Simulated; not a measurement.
With r²SCAN in a plane-wave PAW code, Si2W in the MoSi2 type structure (I4/mmm) relaxes to a = 3.212 Å, c = 7.807 Å. Against the elements it lies at -0.31 eV/atom, with no fitted shifts.

Electronic character: metallic (no gap). Gap from r²SCAN with spin–orbit coupling: none (metallic).

The bulk modulus is 232 GPa. The highest mode at Γ lies at 455 cm⁻¹. Bader charges are Si -0.05, W +0.11 e.

Measured, for comparison: a (Å) 3.214 [temperature not stated; as given in Orest Pavlosiuk, Przemysław Wojciech Swatek, Jian-Ping Wang et al., Physical review. B. (2022), arXiv:2202.05362] against 3.212; c (Å) 7.831 [temperature not stated; as given in Orest Pavlosiuk, Przemysław Wojciech Swatek, Jian-Ping Wang et al., Physical review. B. (2022), arXiv:2202.05362] against 7.807; ΔH_f (eV/atom) -0.28 [room temperature; 298 K; as given in Amanda Wang, Ryan Kingsbury, Matthew McDermott et al., Scientific Reports (2021), doi:10.1038/s41598-021-94550-5] against -0.31. The calculation is for a static lattice.

Symmetry was held in the r²SCAN relaxation; of distortions, only those at the zone centre were tested. The run is not spin-polarised. As this level gives no gap, phonon frequencies hold no LO–TO term and depend on the k-mesh and smearing (Fermi–Dirac, 0.1 eV here). The references are diamond-structure Si and bcc W, computed at this level. Spin–orbit coupling is left out wherever it is not named.

Potentials: the earlier of the program's two PAW sets. The files were generated under PBE; for other functionals the program regenerates the frozen cores, and for LDA and PBEsol the local potential too.
